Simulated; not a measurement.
# H2Cl (doublet): one geometry, many settings at distance Cl1–H2 along a hydrogen transfer = 1.569 Å

Aim: run H2Cl (doublet) at one geometry under a spread of methods and options, and see what each costs and gives.

Computed with an electronic-structure code, Gaussian basis. Level: the settings change from run to run.

5 further runs of the same task are left out: 1 for a mislabelled method, 4 that didn't finish.

## 1. The system

The geometry derives from fragments relaxed apart (PBE0/def2-TZVP) and kept rigid, so it is no stationary point. A hydrogen atom is moved between rigid fragments.

3 atoms, charge 0, spin multiplicity 2.

Atoms are counted from 1 here; the program's logs count them from 0.

Bond lengths: Cl1–H2 1.569 Å, H2–H3 0.745 Å. Angles: Cl1–H2–H3 180.0°.

## 2. NEVPT2(3,3)/def2-SVP

File in.yaml:

```yaml
crystal:
  periodic: [false, false, false]
  atoms:
    - {symbol: Cl, position_ang: [0.000000, 0.000000, -1.294333]}
    - {symbol: H, position_ang: [0.000000, 0.000000, 0.274667]}
    - {symbol: H, position_ang: [0.000000, 0.000000, 1.019667]}
basis:
  gaussian: {orbitals: def2-SVP, point_charges: [{charge: 0.50, position_ang: [4.928, -0.097, -0.796]}]}
magnetization: {spin_polarized: false, initial_magnetization: 1}
correlation: {method: sc_nevpt2, electrons: outside_noble_gas, active_space: {window: {electrons: 3, orbitals: 3}, states: [{multiplicity: 2, weights: [1, 1]}], root: 0}}
scf: {lower_state_search: off}
output: {forces: true}
```

Run with:

```
> dft run in.yaml --threads 1 --pin off --events-out ev --progress --plain --max-ram 2393MiB
```

What it wrote:

```text
Functional definition: HF
  name "HF"
  cite "Fock, Z. Phys. 61, 126 (1930) doi:10.1007/BF01340294"
  parent pbe
  exchange = exact_x
  correlation = 0
these checks for a lower state are left out or cut short: stability, starts, cluster_reference, orbital_swaps, neighbouring_geometries, increment
398 factors; integrals over basis functions are off by at most 1.7e-7 eV
mean field evaluation 1: about -12527.7506 eV, gradient 8.3e0 eV
mean field evaluation 2: about -12527.7512 eV, gradient 8.3e0 eV
mean field evaluation 4: about -12528.2848 eV, gradient 1.1e0 eV
mean field evaluation 8: about -12528.3234 eV, gradient 3.7e-3 eV
mean field -12528.32344907 eV, -460.4073947509 hartree, gradient 9.6e-6 eV, S^2 0.750000; 0 other end points of the search recorded, 0 dependent functions left out
reference -12528.32344907 eV, -460.4073947509 hartree; 10, 9 occupied and 18, 19 virtual orbitals, 398 factors
state -12528.44903307 eV, -460.4120098774 hartree
state -12527.24287051 eV, -460.3676842212 hartree
state -12528.44903307 eV, -460.4120098774 hartree; corrected -12532.52729314 eV, -460.5618831707 hartree
state -12527.24287051 eV, -460.3676842212 hartree; corrected -12531.31913295 eV, -460.5174841027 hartree
the calculation of the forces begins
Total energy: -12532.52729314 eV, -460.5618831707 hartree
Atom 0 at     0.000000     0.000000    -1.294333 Å, force     0.041078    -0.000809    -1.488410 eV/Å
Atom 1 at     0.000000     0.000000     0.274667 Å, force    -0.018556     0.000365    -0.680520 eV/Å
Atom 2 at     0.000000     0.000000     1.019667 Å, force    -0.010940     0.000215     2.181147 eV/Å
Dipole moment:    -0.019111     0.000376     0.195921 e Å
Checks for a lower state left out: stability, starts, cluster_reference, orbital_swaps, neighbouring_geometries, increment
```

It took 0.3 s on 1 thread of Arm Neoverse V2, shared host.

From the report: 9 determinants; active occupations (of the averaged states) 1.50, 1.50, 0.00.

## 3. CCSD(T) on UHF/6-31G*

File in.yaml:

```yaml
crystal:
  periodic: [false, false, false]
  atoms:
    - {symbol: Cl, position_ang: [0.000000, 0.000000, -1.294333]}
    - {symbol: H, position_ang: [0.000000, 0.000000, 0.274667]}
    - {symbol: H, position_ang: [0.000000, 0.000000, 1.019667]}
basis:
  gaussian: {orbitals: "6-31G*"}
magnetization: {spin_polarized: true, initial_magnetization: 1}
correlation: {method: ccsd_t, electrons: all}
accuracy: high
output: {forces: true}
```

Same command.

What it wrote:

```text
Functional definition: HF
  name "HF"
  cite "Fock, Z. Phys. 61, 126 (1930) doi:10.1007/BF01340294"
  parent pbe
  exchange = exact_x
  correlation = 0
386 factors; integrals over basis functions are off by at most 3.1e-9 eV
mean field evaluation 1: about -12531.1628 eV, gradient 8.3e0 eV
mean field evaluation 2: about -12531.1750 eV, gradient 8.3e0 eV
mean field evaluation 4: about -12531.9108 eV, gradient 1.4e0 eV
mean field evaluation 8: about -12531.9475 eV, gradient 1.5e-3 eV
mean field evaluation 16: about -12531.1628 eV, gradient 8.3e0 eV
mean field evaluation 32: about -12531.0935 eV, gradient 5.3e0 eV
mean field evaluation 64: about -12530.7179 eV, gradient 1.5e-2 eV
mean field evaluation 96: about -12531.9411 eV, gradient 5.6e-1 eV
mean field -12531.94749142 eV, -460.5405758504 hartree, gradient 1.3e-8 eV, S^2 0.773301; 7 other end points of the search recorded, 0 dependent functions left out
determinant -12531.94749142 eV, -460.5405758504 hartree, with singles and doubles -12536.34115142 eV, -460.7020398774 hartree
determinant -12530.71787576 eV, -460.4953883084 hartree, with singles and doubles -12534.99727777 eV, -460.6526534316 hartree
reference -12531.94749142 eV, -460.5405758504 hartree; 10, 9 occupied and 13, 14 virtual orbitals, 386 factors
second order -3.80449068 eV of doubles, -0.00000000 eV of singles
cycle   1  -4.39354404 eV  change    1.2e-4 eV  update   3.4e-4
cycle   2  -4.39355985 eV  change   -1.6e-5 eV  update   2.2e-4
cycle   3  -4.39355001 eV  change    9.8e-6 eV  update   3.6e-5
cycle   4  -4.39356187 eV  change   -1.2e-5 eV  update   1.1e-5
cycle   5  -4.39357524 eV  change   -1.3e-5 eV  update   3.0e-6
cycle   6  -4.39357890 eV  change   -3.7e-6 eV  update   6.1e-7
cycle   7  -4.39357895 eV  change   -4.9e-8 eV  update   1.9e-7
cycle   8  -4.39357882 eV  change    1.3e-7 eV  update   5.4e-8
cycle   9  -4.39357884 eV  change   -1.9e-8 eV  update   1.6e-8
cycle  10  -4.39357854 eV  change    3.0e-7 eV  update   3.5e-8
cycle  11  -4.39357848 eV  change    5.7e-8 eV  update   9.8e-9
cycle  12  -4.39357848 eV  change    1.5e-9 eV  update   2.1e-9
perturbative correction -0.06674906 eV, -0.0024529828 hartree
the calculation of the forces begins
Total energy: -12536.40781896 eV, -460.7044898644 hartree
Atom 0 at     0.000000     0.000000    -1.294333 Å, force    -0.000000     0.000000    -1.871096 eV/Å
Atom 1 at     0.000000     0.000000     0.274667 Å, force     0.000000     0.000000    -0.224183 eV/Å
Atom 2 at     0.000000     0.000000     1.019667 Å, force     0.000000    -0.000000     2.095279 eV/Å
Dipole moment:    -0.000000     0.000000     0.233857 e Å
```

Run time: 1.6 s. Hardware: 1 thread of Arm Neoverse V2, shared host.

From the report: ⟨S²⟩ of the determinant 0.773 (pure doublet: 0.75); correlation -4.4603 eV; T1 0.008; largest double amplitude 0.06.

## 4. CCSD on UHF/cc-pVTZ

Edit in.yaml of step 3 so:

```diff
@@ -7,6 +7,4 @@
 basis:
-  gaussian: {orbitals: "6-31G*"}
+  gaussian: {orbitals: cc-pVTZ}
 magnetization: {spin_polarized: true, initial_magnetization: 1}
-correlation: {method: ccsd_t, electrons: all}
-accuracy: high
-output: {forces: true}
+correlation: {method: ccsd, electrons: valence}
```

The command is unchanged.

What it wrote:

```text
Functional definition: HF
  name "HF"
  cite "Fock, Z. Phys. 61, 126 (1930) doi:10.1007/BF01340294"
  parent pbe
  exchange = exact_x
  correlation = 0
343 factors; integrals over basis functions are off by at most 2.0e-3 eV
mean field evaluation 1: about -12532.4680 eV, gradient 7.9e0 eV
mean field evaluation 2: about -12532.4697 eV, gradient 7.9e0 eV
mean field evaluation 4: about -12533.1446 eV, gradient 1.4e0 eV
mean field evaluation 8: about -12533.1775 eV, gradient 2.1e-3 eV
mean field evaluation 16: about -12533.1758 eV, gradient 2.0e-1 eV
mean field evaluation 32: about -12531.9529 eV, gradient 7.2e-3 eV
mean field -12533.17746785 eV, -460.5857766508 hartree, gradient 5.1e-6 eV, S^2 0.776665; 3 other end points of the search recorded, 0 dependent functions left out
determinant -12533.17746785 eV, -460.5857766508 hartree, with singles and doubles -12539.59498619 eV, -460.8216160998 hartree
determinant -12531.95294392 eV, -460.5407762263 hartree, with singles and doubles -12538.27315855 eV, -460.7730398298 hartree
5 core orbitals not correlated: weight in the atoms' cores, before any rotation towards them, 1.000 or more for the frozen orbitals, at most 0.000 for the correlated occupied ones
reference -12533.17746785 eV, -460.5857766508 hartree; 5, 4 occupied and 52, 53 virtual orbitals, 343 factors
second order -5.60623596 eV of doubles, -0.00000000 eV of singles
cycle   1  -6.35802544 eV  change   -2.8e-1 eV  update   1.3e-2
cycle   2  -6.36515711 eV  change   -7.1e-3 eV  update   3.0e-3
cycle   3  -6.36695537 eV  change   -1.8e-3 eV  update   1.1e-3
cycle   4  -6.36745346 eV  change   -5.0e-4 eV  update   4.0e-4
cycle   5  -6.36772028 eV  change   -2.7e-4 eV  update   1.7e-4
cycle   6  -6.36776134 eV  change   -4.1e-5 eV  update   7.5e-5
cycle   7  -6.36776067 eV  change    6.6e-7 eV  update   2.2e-5
cycle   8  -6.36775457 eV  change    6.1e-6 eV  update   6.6e-6
Total energy: -12539.54522243 eV, -460.8197873152 hartree
```

It took 1.2 s on 1 thread of Arm Neoverse V2, shared host.

From the report: ⟨S²⟩ of the determinant 0.777 (pure doublet: 0.75); correlation -6.3678 eV; T1 0.013; largest double amplitude 0.06.

## 5. BCCD on UHF/def2-TZVP

Edit in.yaml of step 4 so:

```diff
@@ -7,4 +7,6 @@
 basis:
-  gaussian: {orbitals: cc-pVTZ}
+  gaussian: {orbitals: def2-TZVP}
 magnetization: {spin_polarized: true, initial_magnetization: 1}
-correlation: {method: ccsd, electrons: valence}
+hamiltonian: {pseudopotentials: {relativity: none}}
+correlation: {method: bccd, electrons: outside_noble_gas}
+output: {forces: true}
```

Same command.

What it wrote:

```text
Functional definition: HF
  name "HF"
  cite "Fock, Z. Phys. 61, 126 (1930) doi:10.1007/BF01340294"
  parent pbe
  exchange = exact_x
  correlation = 0
310 factors; integrals over basis functions are off by at most 1.3e-3 eV
mean field evaluation 1: about -12532.1792 eV, gradient 8.0e0 eV
mean field evaluation 2: about -12532.2021 eV, gradient 8.0e0 eV
mean field evaluation 4: about -12532.8899 eV, gradient 1.5e0 eV
mean field evaluation 8: about -12532.9238 eV, gradient 2.2e-1 eV
mean field evaluation 16: about -12532.9250 eV, gradient 3.2e-6 eV
mean field evaluation 32: about -12532.7429 eV, gradient 2.3e0 eV
mean field evaluation 64: about -12531.7078 eV, gradient 8.1e-4 eV
mean field -12532.92495882 eV, -460.5764971149 hartree, gradient 3.2e-6 eV, S^2 0.777192; 5 other end points of the search recorded, 0 dependent functions left out
determinant -12532.92495882 eV, -460.5764971149 hartree, with singles and doubles -12539.13067792 eV, -460.8045530855 hartree
determinant -12531.70779931 eV, -460.5317673280 hartree, with singles and doubles -12537.77926040 eV, -460.7548894075 hartree
5 core orbitals not correlated: weight in the atoms' cores, before any rotation towards them, 1.000 or more for the frozen orbitals, at most 0.000 for the correlated occupied ones
reference -12532.92495882 eV, -460.5764971149 hartree; 5, 4 occupied and 39, 40 virtual orbitals, 310 factors
second order -5.40104292 eV of doubles, -0.00000000 eV of singles
cycle   1  -6.20142196 eV  change    4.3e-3 eV  update   3.8e-3
cycle   2  -6.20030070 eV  change    1.1e-3 eV  update   1.1e-3
cycle   3  -6.20023108 eV  change    7.0e-5 eV  update   6.2e-4
cycle   4  -6.20030887 eV  change   -7.8e-5 eV  update   2.9e-4
cycle   5  -6.20037758 eV  change   -6.9e-5 eV  update   1.1e-4
cycle   6  -6.20033876 eV  change    3.9e-5 eV  update   3.7e-5
cycle   7  -6.20032774 eV  change    1.1e-5 eV  update   9.0e-6
cycle   8  -6.20032720 eV  change    5.4e-7 eV  update   2.8e-6
cycle   9  -6.20032625 eV  change    9.5e-7 eV  update   8.7e-7
cycle  10  -6.20032603 eV  change    2.2e-7 eV  update   2.4e-7
the calculation of the forces begins
Total energy: -12539.12528484 eV, -460.8043548936 hartree
Atom 0 at     0.000000     0.000000    -1.294333 Å, force     0.000000    -0.000000    -1.414935 eV/Å
Atom 1 at     0.000000     0.000000     0.274667 Å, force     0.000000     0.000000    -0.613734 eV/Å
Atom 2 at     0.000000     0.000000     1.019667 Å, force    -0.000000     0.000000     2.028669 eV/Å
Dipole moment:    -0.000000     0.000000     0.212828 e Å
```

It took 2.6 s on 1 thread of Arm Neoverse V2, shared host.

From the report: ⟨S²⟩ of the determinant 0.777 (pure doublet: 0.75); correlation -6.2003 eV; largest double amplitude 0.06.

## 6. The runs in one table

Where basis and cores are those of an earlier UCCSDT(Q)/cc-pVTZ run (-12539.7775 eV), and the state is the same kind, the miss against it is given.

| level | correlated | functions | energy (eV) | from UCCSDT(Q) (meV) | time |
| --- | --- | --- | --- | --- | --- |
| NEVPT2(3,3)/def2-SVP (lowest root of an average, beside a point charge) | outside noble gas | 28 | -12532.5273 |  | 0.3 s |
| CCSD(T) on UHF/6-31G* | all | 23 | -12536.4078 |  | 1.6 s |
| CCSD on UHF/cc-pVTZ | valence | 62 | -12539.5452 | 232.3 | 1.2 s |
| BCCD on UHF/def2-TZVP | outside noble gas | 49 | -12539.1253 |  | 2.6 s |

## 7. What came out

| quantity | value |
| --- | --- |
| runs | 4 |
| quickest | NEVPT2(3,3)/def2-SVP (lowest root of an average, beside a point charge), 0.3 s |
| slowest | BCCD on UHF/def2-TZVP, 2.6 s |

What this shows: Total energies in different bases, with other cores or another treatment of relativity can't be set against each other. BCCD on UHF/def2-TZVP took 9 times as long as NEVPT2(3,3)/def2-SVP (lowest root of an average, beside a point charge); the jobs differ in more than the method.
